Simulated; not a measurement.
Task: Ag (fcc (Cu type), Fm-3m) is relaxed with plane-wave PAW PBEsol. What lattice parameters of the conventional cell result?

Result: a = 4.053 Å.

Measured, for comparison: a (Å) 4.062 [static lattice; 0 K; as given in Daniel Mejia-Rodriguez, S. B. Trickey, Physical review. B. (2018), arXiv:1807.09216] against 4.053. The calculation is for a static lattice.

Symmetry was held in the PBEsol relaxation. The run is not spin-polarised.

Potentials: the earlier of the program's two PAW sets. The files were generated under PBE; for other functionals the program regenerates the frozen cores, and for LDA and PBEsol the local potential too.
